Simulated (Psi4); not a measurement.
# H2O (water) at B3LYP/6-31G(d) (spherical functions)

Aim: the vertical electron affinity of H2O (water) at B3LYP/6-31G* (spherical functions), from 2 runs. 

The calculation is run with Psi4 1.11.

**Experimental background.**

NIST CCCBDB quotes, for the gas: dipole moment 1.85 D.

The runs below are set against these values where they give the same quantity.

## 1. The molecule

H2O: 3 atoms, total charge 0, spin state singlet. As SMILES, `O`. The shape is that of a PBE0-D4/def2-TZVP optimisation.

Bond lengths: O1–H2 0.960 Å, O1–H3 0.960 Å. Angles: H2–O1–H3 105.1°.

## 2. A single-point energy at B3LYP/6-31G(d) (spherical functions)

Contents of job.py:

```python
import psi4

psi4.set_memory(1600000000)
psi4.set_num_threads(1)
psi4.set_output_file('output.dat', False)

molecule = psi4.geometry("""
O     -0.302700     0.200200    -0.140600
H      0.466500     0.548400     0.315300
H     -0.163800    -0.748600    -0.174700
symmetry c1
""")

options = {'basis': '6-31G*', 'puream': True, 'e_convergence': 1e-09, 'd_convergence': 1e-08, 'scf_type': 'pk', 'dft_radial_points': 99, 'dft_spherical_points': 590}
psi4.set_options(options)

E, wfn = psi4.energy('b3lyp', return_wfn=True)
psi4.oeprop(wfn, 'QUADRUPOLE', 'MAYER_INDICES', 'WIBERG_LOWDIN_INDICES', title='B3LYP')
print('E =', round(E, 9))
```

Started as:

```console
$ python job.py
```

output.dat (excerpt; [...] marks lines left out):

```text
[...]
  Running in c1 symmetry.
[...]
  Nuclear repulsion =    9.171300754468179
[...]
  Multiplicity = 1
[...]
  Nalpha       = 5
  Nbeta        = 5
[...]
    Number of basis functions: 18
[...]
   @RKS iter   1:   -76.25998197979227   -1.47339e-01   3.48774e-02 DIIS/ADIIS
[...]
   @RKS iter   8:   -76.40685537993619   -2.27374e-13   1.26475e-09 DIIS
[...]
    Orbital Energies [Eh]
    ---------------------
    Doubly Occupied:
       1A    -19.127371     2A     -0.999671     3A     -0.522269
       4A     -0.368719     5A     -0.290485
[...]
  @RKS Final Energy:   -76.40685537993619
   => Energetics <=
    Nuclear Repulsion Energy =              9.1713007544681791
    One-Electron Energy =                -123.1054533149364403
    Two-Electron Energy =                  45.0965310472243530
    DFT Exchange-Correlation Energy =      -7.5692338666922856
    Empirical Dispersion Energy =           0.0000000000000000
    VV10 Nonlocal Energy =                  0.0000000000000000
    Total Energy =                        -76.4068553799361894
[...]
 Multipole Moments:
 ------------------------------------------------------------------------------------
     Multipole            Electronic (a.u.)      Nuclear  (a.u.)        Total (a.u.)
 ------------------------------------------------------------------------------------
 L = 1.  Multiply by 2.5417464519 to convert [e a0] to [Debye]
 Dipole X            :         -0.1362671            0.8318109            0.6955439
 Dipole Y            :          0.0822892           -0.5024246           -0.4201354
 Dipole Z            :         -0.0000000            0.0000000           -0.0000000
 Magnitude           :                                                    0.8125854
 L = 2.  Multiply by 1.3450342976 to convert [e a0^2] to [Debye ang]
 Quadrupole XX       :         -6.5893154            2.6032703           -3.9860451
 Quadrupole XY       :         -0.4132736            0.9294148            0.5161412
[...]
```

The script printed:

```text
E = -76.40685538
```

Run time: 4.8 s. Hardware: 1 thread of Intel Xeon Platinum 8259CL at 2.50GHz (Skylake/Cascade Lake), shared host; peak memory 0.3 GiB.

## 3. The doublet anion

Contents of h2o.inp:

```
memory 1600 MB

molecule {
  -1 2
  O     -0.302700     0.200200    -0.140600
  H      0.466500     0.548400     0.315300
  H     -0.163800    -0.748600    -0.174700
  units angstrom
  symmetry c1
}

set {
  basis 6-31G*
  reference uks
  puream true
  e_convergence 1e-09
  d_convergence 1e-08
  scf_type pk
  dft_radial_points 99
  dft_spherical_points 590
  maxiter 100
}

result, w = energy("b3lyp", return_wfn=True)
oeprop(w, "LOWDIN_CHARGES", "QUADRUPOLE", "MULLIKEN_CHARGES", title="B3LYP")
```

Started as:

```console
$ psi4 h2o.inp h2o.out -n 1
```

h2o.out (excerpt; [...] marks lines left out):

```text
[...]
  Running in c1 symmetry.
[...]
  Nuclear repulsion =    9.171300754468179
[...]
  Multiplicity = 2
[...]
  Nalpha       = 6
  Nbeta        = 5
[...]
    Number of basis functions: 18
[...]
   @UKS iter   1:   -76.02153232338883    9.11103e-02   4.16450e-02 DIIS/ADIIS
[...]
   @UKS iter  10:   -76.23571675438465   -5.82645e-13   9.01732e-09 DIIS
[...]
   @S^2 Observed:                7.513315317E-01
[...]
  @UKS Final Energy:   -76.23571675438465
   => Energetics <=
    Nuclear Repulsion Energy =              9.1713007544681791
    One-Electron Energy =                -126.2868741158207655
    Two-Electron Energy =                  48.6665014993958636
    DFT Exchange-Correlation Energy =      -7.7866448924279315
    Empirical Dispersion Energy =           0.0000000000000000
    VV10 Nonlocal Energy =                  0.0000000000000000
    Total Energy =                        -76.2357167543846543
[...]
 Multipole Moments:
 ------------------------------------------------------------------------------------
     Multipole            Electronic (a.u.)      Nuclear  (a.u.)        Total (a.u.)
 ------------------------------------------------------------------------------------
 L = 1.  Multiply by 2.5417464519 to convert [e a0] to [Debye]
 Dipole X            :         -1.1414136            0.8318109           -0.3096026
 Dipole Y            :          0.6893020           -0.5024246            0.1868773
 Dipole Z            :          0.0000000            0.0000000            0.0000000
 Magnitude           :                                                    0.3616309
 L = 2.  Multiply by 1.3450342976 to convert [e a0^2] to [Debye ang]
 Quadrupole XX       :        -10.8415577            2.6032703           -8.2382874
 Quadrupole XY       :         -0.9857026            0.9294148           -0.0562878
[...]
  Mulliken Charges: (a.u.)
   Center  Symbol    Alpha    Beta     Spin     Total
       1     O     4.27171  4.38951 -0.11780 -0.66123
       2     H     0.86418  0.30524  0.55894 -0.16942
       3     H     0.86411  0.30525  0.55886 -0.16935
   Total alpha =  6.00000, Total beta =  5.00000, Total charge = -1.00000
  Lowdin Charges: (a.u.)
   Center  Symbol    Alpha    Beta     Spin     Total
       1     O     4.55079  4.30018  0.25062 -0.85097
       2     H     0.72463  0.34991  0.37472 -0.07454
       3     H     0.72458  0.34991  0.37466 -0.07449
[...]
```

Run time: 7.2 s. Hardware: 1 thread of Intel Xeon Platinum 8259CL at 2.50GHz (Skylake/Cascade Lake), shared host; peak memory 0.3 GiB.

## 4. Outcome

Level: B3LYP/6-31G* (spherical functions).

| quantity | value |
| --- | --- |
| singlet H2O: total energy | -76.40686 Eh |
| singlet H2O: dipole moment | 2.07 D |
| singlet H2O: HOMO energy | -7.90 eV |
| singlet H2O: LUMO energy | 1.85 eV |
| singlet H2O: HOMO–LUMO gap | 9.76 eV |
| doublet anion: total energy | -76.23572 Eh |
| doublet anion: HOMO energy (highest over α and β) | 7.55 eV |
| doublet anion: LUMO energy (lowest over α and β) | 10.28 eV |
| doublet anion: ⟨S²⟩ | 0.751 |
| vertical electron affinity (to the doublet anion) | -4.657 eV |

**Reading.** The anion lies 4.66 eV (107 kcal/mol) above the neutral: the electron isn't bound at this level, and such a value depends on the basis. Without diffuse functions anions come out too high. At B3LYP/6-31G*: The measured dipole moment is 1.85 D (NIST CCCBDB); the computed value is 0.22 D (12 %) too high. The HOMO (doublet anion) lies at positive energy, 7.55 eV; only total energies tell whether the electron is bound.
